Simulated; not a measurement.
According to PBEsol (plane waves, PAW), Rh in the fcc (Cu type) structure (Fm-3m) relaxes to a = 3.780 Å. Rh has 12 nearest neighbours from 2.67 Å (cuboctahedral).

Electronic character: metallic (no gap).

Measured, for comparison: a (Å) 3.794 [static lattice; 0 K; as given in Daniel Mejia-Rodriguez, S. B. Trickey, Physical review. B. (2018), arXiv:1807.09216] against 3.780. The calculation is for a static lattice.

The PBEsol relaxation kept the symmetry of its start. No spin polarisation was allowed. Scalar-relativistic: spin–orbit coupling is off unless named, which matters more the heavier the elements.

Potentials: the earlier of the program's two PAW sets. The files were generated under PBE; for other functionals the program regenerates the frozen cores, and for LDA and PBEsol the local potential too.
